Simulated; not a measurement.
# C₄H₆: single points with varied inputs, part 2 of 2

Gaussian basis; the settings change from run to run.

## Step 7: wB97X/cc-pVTZ-DK

The input, in.yaml:

```yaml
crystal:
  periodic: [false, false, false]
  atoms:
    - {symbol: C, position_ang: [0.000000, 1.126825, 0.309242]}
    - {symbol: C, position_ang: [0.000000, -1.126825, 0.309242]}
    - {symbol: C, position_ang: [0.738781, -0.000000, -0.325151]}
    - {symbol: C, position_ang: [-0.738781, -0.000000, -0.325151]}
    - {symbol: H, position_ang: [-0.000000, 1.215142, 1.396542]}
    - {symbol: H, position_ang: [-0.000000, 2.075464, -0.219623]}
    - {symbol: H, position_ang: [-0.000000, -1.215142, 1.396542]}
    - {symbol: H, position_ang: [-0.000000, -2.075464, -0.219623]}
    - {symbol: H, position_ang: [1.427322, -0.000000, -1.154075]}
    - {symbol: H, position_ang: [-1.427322, -0.000000, -1.154075]}
basis:
  gaussian: {orbitals: cc-pVTZ-DK}
hamiltonian: {xc: {name: wB97X}}
output: {forces: true}
```

On the command line:

```bash
$ dft run in.yaml --threads 2 --pin off --events-out ev --progress --plain --max-ram 32768MiB --backend cpu
```

Standard output, cut to the lines that bear on the results:

```text
Functional definition: wB97X
  name "wB97X"
  cite "Chai & Head-Gordon, J. Chem. Phys. 128, 084106 (2008) doi:10.1063/1.2834918"
  cite "Becke, J. Chem. Phys. 107, 8554 (1997) doi:10.1063/1.475007"
[...]
  # The coefficients of nought are those of the uniform gas.
[...]
      + exact_x_lr(omega)
[...]
      + integral(e_c_pw_opposite_spin*poly(b97_u_opposite, 1, cos1, cos2, cos3, cos4))
1020 factors; their error is unknown
282 factors; integrals over basis functions are off by at most 7.0e-6 eV
[...]
mean field -4245.65858774 eV, -156.0250752885 hartree, gradient 1.2e-5 eV, S^2 0.000000; 0 other end points of the search recorded, 0 dependent functions left out
[...]
reference -4245.65855881 eV, -156.0250742257 hartree; 15, 15 occupied and 189, 189 virtual orbitals, 1020 factors
Total energy: -4245.65855881 eV, -156.0250742257 hartree
Relativity: scalar
Atom 0 at     0.000000     1.126825     0.309242 Å, force    -0.000000     0.090805     0.072453 eV/Å
Atom 1 at     0.000000    -1.126825     0.309242 Å, force     0.000000    -0.090805     0.072453 eV/Å
Atom 2 at     0.738781    -0.000000    -0.325151 Å, force    -0.087461     0.000000    -0.100475 eV/Å
Atom 3 at    -0.738781    -0.000000    -0.325151 Å, force     0.087461     0.000000    -0.100475 eV/Å
Atom 4 at    -0.000000     1.215142     1.396542 Å, force     0.000000    -0.004593    -0.076693 eV/Å
Atom 5 at    -0.000000     2.075464    -0.219623 Å, force    -0.000000    -0.060345     0.036044 eV/Å
Atom 6 at    -0.000000    -1.215142     1.396542 Å, force     0.000000     0.004593    -0.076693 eV/Å
Atom 7 at    -0.000000    -2.075464    -0.219623 Å, force    -0.000000     0.060345     0.036044 eV/Å
Atom 8 at     1.427322    -0.000000    -1.154075 Å, force    -0.049881    -0.000000     0.068671 eV/Å
Atom 9 at    -1.427322    -0.000000    -1.154075 Å, force     0.049881     0.000000     0.068671 eV/Å
Dipole moment:     0.000000     0.000000    -0.149741 e Å
```

It took 8.5 s on 2 threads of AMD EPYC 7R13, shared host.

Largest force 0.133 eV/Å, dipole 0.72 D.

## Step 8: r2SCANh/def2-TZVPP

Options: D3(BJ) with three-body dispersion, high accuracy.

Changes to in.yaml since step 7:

```diff
@@ -14,4 +14,5 @@
 basis:
-  gaussian: {orbitals: cc-pVTZ-DK}
-hamiltonian: {xc: {name: wB97X}}
+  gaussian: {orbitals: def2-TZVPP}
+hamiltonian: {xc: {name: r2SCANh}, dispersion: d3bjatm}
+accuracy: high
 output: {forces: true}
```

Launched as before.

Standard output, cut to the lines that bear on the results:

```text
Functional definition: r2SCANh
  name "r2SCANh"
  cite "Bursch, Neugebauer, Ehlert & Grimme, J. Chem. Phys. 156, 134105 (2022) doi:10.1063/5.0086040"
  cite "Furness, Kaplan, Ning, Perdew & Sun, J. Phys. Chem. Lett. 11, 8208 (2020) doi:10.1021/acs.jpclett.0c02405"
  cite "Furness, Kaplan, Ning, Perdew & Sun, J. Phys. Chem. Lett. 11, 9248 (2020) doi:10.1021/acs.jpclett.0c03077"
  parent r2scan
[...]
3655 factors; integrals over basis functions are off by at most 3.6e-9 eV
[...]
mean field -4242.39378299 eV, -155.9050959271 hartree, gradient 3.9e-8 eV, S^2 0.000000; 0 other end points of the search recorded, 0 dependent functions left out
[...]
reference -4242.39378378 eV, -155.9050959561 hartree; 15, 15 occupied and 193, 193 virtual orbitals, 3655 factors
Total energy: -4242.43751806 eV, -155.9067031614 hartree
Atom 0 at     0.000000     1.126825     0.309242 Å, force    -0.000000     0.155261     0.039080 eV/Å
Atom 1 at     0.000000    -1.126825     0.309242 Å, force    -0.000000    -0.155261     0.039080 eV/Å
Atom 2 at     0.738781    -0.000000    -0.325151 Å, force     0.097564    -0.000000    -0.050104 eV/Å
Atom 3 at    -0.738781    -0.000000    -0.325151 Å, force    -0.097564     0.000000    -0.050104 eV/Å
Atom 4 at    -0.000000     1.215142     1.396542 Å, force    -0.000000    -0.018835    -0.073902 eV/Å
Atom 5 at    -0.000000     2.075464    -0.219623 Å, force     0.000000    -0.073371     0.036055 eV/Å
Atom 6 at    -0.000000    -1.215142     1.396542 Å, force     0.000000     0.018835    -0.073902 eV/Å
Atom 7 at    -0.000000    -2.075464    -0.219623 Å, force    -0.000000     0.073371     0.036055 eV/Å
Atom 8 at     1.427322    -0.000000    -1.154075 Å, force    -0.067090    -0.000000     0.048871 eV/Å
Atom 9 at    -1.427322    -0.000000    -1.154075 Å, force     0.067090    -0.000000     0.048871 eV/Å
Dipole moment:    -0.000000     0.000000    -0.149819 e Å
```

Run time: 24 s. Hardware: 2 threads of AMD EPYC 7R13, shared host; peak memory 1.2 GiB.

Largest force 0.160 eV/Å, dipole 0.72 D.

## Step 9: BHLYP/6-31G*

This run has unrestricted orbitals, relativity set to none.

Changes to in.yaml since step 8:

```diff
@@ -14,5 +14,5 @@
 basis:
-  gaussian: {orbitals: def2-TZVPP}
-hamiltonian: {xc: {name: r2SCANh}, dispersion: d3bjatm}
-accuracy: high
+  gaussian: {orbitals: "6-31G*"}
+magnetization: {spin_polarized: true, initial_magnetization: 0}
+hamiltonian: {xc: {name: BHLYP}, pseudopotentials: {relativity: none}}
 output: {forces: true}
```

Launched as before.

Standard output, cut to the lines that bear on the results:

```text
Functional definition: BHLYP
  name "BHLYP"
  cite "Becke, J. Chem. Phys. 98, 1372 (1993) doi:10.1063/1.464304"
  cite "Becke, Phys. Rev. A 38, 3098 (1988) doi:10.1103/PhysRevA.38.3098"
  cite "Lee, Yang & Parr, Phys. Rev. B 37, 785 (1988) doi:10.1103/PhysRevB.37.785"
[...]
772 factors; integrals over basis functions are off by at most 1.3e-3 eV
[...]
mean field -4240.70521761 eV, -155.8430422938 hartree, gradient 5.8e-5 eV, S^2 0.000000; 0 other end points of the search recorded, 0 dependent functions left out
[...]
reference -4240.70533290 eV, -155.8430465308 hartree; 15, 15 occupied and 57, 57 virtual orbitals, 772 factors
Total energy: -4240.70533290 eV, -155.8430465308 hartree
Atom 0 at     0.000000     1.126825     0.309242 Å, force     0.000000     0.058880     0.031298 eV/Å
Atom 1 at     0.000000    -1.126825     0.309242 Å, force     0.000000    -0.058880     0.031298 eV/Å
Atom 2 at     0.738781    -0.000000    -0.325151 Å, force     0.001323     0.000000    -0.113876 eV/Å
Atom 3 at    -0.738781    -0.000000    -0.325151 Å, force    -0.001323     0.000000    -0.113876 eV/Å
Atom 4 at    -0.000000     1.215142     1.396542 Å, force    -0.000000     0.046768    -0.197532 eV/Å
Atom 5 at    -0.000000     2.075464    -0.219623 Å, force    -0.000000    -0.154654     0.122299 eV/Å
Atom 6 at    -0.000000    -1.215142     1.396542 Å, force     0.000000    -0.046768    -0.197532 eV/Å
Atom 7 at    -0.000000    -2.075464    -0.219623 Å, force    -0.000000     0.154654     0.122299 eV/Å
Atom 8 at     1.427322    -0.000000    -1.154075 Å, force    -0.108683    -0.000000     0.157811 eV/Å
Atom 9 at    -1.427322    -0.000000    -1.154075 Å, force     0.108683    -0.000000     0.157811 eV/Å
Dipole moment:    -0.000000     0.000000    -0.160751 e Å
```

Wall time 1.5 s (2 threads of AMD EPYC 7R13, shared host).

Largest force 0.203 eV/Å, dipole 0.77 D, ⟨S²⟩ 0.000.

## Step 10: CCSD(T)/def2-TZVPP

Options: charge +1, multiplicity 2, coordinates scaled by 1.25.

The input, in.yaml:

```yaml
crystal:
  periodic: [false, false, false]
  atoms:
    - {symbol: C, position_ang: [0.000000, 1.408532, 0.386553]}
    - {symbol: C, position_ang: [0.000000, -1.408532, 0.386553]}
    - {symbol: C, position_ang: [0.923477, -0.000000, -0.406439]}
    - {symbol: C, position_ang: [-0.923477, -0.000000, -0.406439]}
    - {symbol: H, position_ang: [-0.000000, 1.518928, 1.745677]}
    - {symbol: H, position_ang: [-0.000000, 2.594330, -0.274528]}
    - {symbol: H, position_ang: [-0.000000, -1.518928, 1.745677]}
    - {symbol: H, position_ang: [-0.000000, -2.594330, -0.274528]}
    - {symbol: H, position_ang: [1.784152, -0.000000, -1.442594]}
    - {symbol: H, position_ang: [-1.784152, -0.000000, -1.442594]}
basis:
  gaussian: {orbitals: def2-TZVPP}
total_charge: 1
magnetization: {spin_polarized: true, initial_magnetization: 1}
hamiltonian: {xc: {name: HF}}
correlation: {method: ccsd_t}
```

On the command line:

```bash
$ dft run in.yaml --threads 2 --pin off --events-out ev --progress --plain --max-ram 32768MiB --backend cuda --devices 0, --max-vram 18GiB
```

Standard output, cut to the lines that bear on the results:

```text
Functional definition: HF
  name "HF"
  cite "Fock, Z. Phys. 61, 126 (1930) doi:10.1007/BF01340294"
  parent pbe
[...]
1240 factors; integrals over basis functions are off by at most 1.1e-3 eV
[...]
mean field -4197.27596626 eV, -154.2470467444 hartree, gradient 2.4e-6 eV, S^2 1.054695; 3 other end points of the search recorded, 0 dependent functions left out
determinant -4197.27596626 eV, -154.2470467444 hartree, with singles and doubles -4216.46447404 eV, -154.9522113989 hartree
determinant -4195.87943662 eV, -154.1957252265 hartree, with singles and doubles -4215.33800540 eV, -154.9108144396 hartree
determinant -4194.31563623 eV, -154.1382566222 hartree, with singles and doubles -4214.41588671 eV, -154.8769272030 hartree
4 core orbitals not correlated: weight in the atoms' cores, before any rotation towards them, 1.000 or more for the frozen orbitals, at most 0.000 for the correlated occupied ones
reference -4197.27596626 eV, -154.2470467444 hartree; 11, 10 occupied and 193, 194 virtual orbitals, 1240 factors
second order -17.40332837 eV of doubles, -0.00000000 eV of singles
cycle   1  -18.82789185 eV  change    -1.1e0 eV  update   3.0e-2
[...]
cycle  11  -18.89696041 eV  change    4.8e-6 eV  update   6.0e-6
perturbative correction -1.20622812 eV, -0.0443280658 hartree
Total energy: -4217.37915479 eV, -154.9858252964 hartree
```

Run time: 21 s. Hardware: 1 × H100 (card shared with other runs) with 2 threads of AMD EPYC 7R13, shared host; peak host memory 1.1 GiB.

⟨S²⟩ 1.055, T1 0.039. The spin excess of 0.30 shows a contaminated determinant.

## Step 11: The runs in one table

```
             level  charge  multiplicity               geometry  functions  energy (eV)     time
   wB97M-V/cc-pVTZ       0             1                relaxed        204    -4242.871      7 s
BCCD(T)/def2-mTZVP      -1             2                 shaken         94    -4228.862  4.8 min
   CCSD(T)/cc-pVDZ       0             1                 scaled         86    -4228.839    2.4 s
    r2SCANh/6-31G*       0             1                relaxed         72    -4240.674    2.3 s
B3LYP/x2c-TZVPPall       0             1  relaxed, point charge        208    -4247.226    4.1 s
  wB97X/cc-pVTZ-DK       0             1                relaxed        204    -4245.659    8.5 s
r2SCANh/def2-TZVPP       0             1                relaxed        208    -4242.438     24 s
      BHLYP/6-31G*       0             1                relaxed         72    -4240.705    1.5 s
CCSD(T)/def2-TZVPP       1             2                 scaled        208    -4217.379     21 s
```

## Step 12: What came out

The summary covers parts 1 to 2.

| quantity | value |
| --- | --- |
| runs | 9 |
| quickest | BHLYP/6-31G*, 1.5 s |
| slowest | BCCD(T)/def2-mTZVP, 4.8 min |
| spread of total energies, same state and geometry | 5.0 eV |
| dipole, same state and geometry | 0.72 to 0.81 D |

In words: Run time spans a factor of 192, from BHLYP/6-31G* to BCCD(T)/def2-mTZVP. The jobs differ in tasks and options as well as level. The totals spread over 5 eV; they can't be compared across methods or bases. At the PBE0-D4/def2-TZVP geometry and in the same state, runs without warnings or point charges leave forces up to 0.22 eV/Å (r2SCANh/6-31G*). At that geometry and state the dipole changes by 12 % between the lowest and highest value.
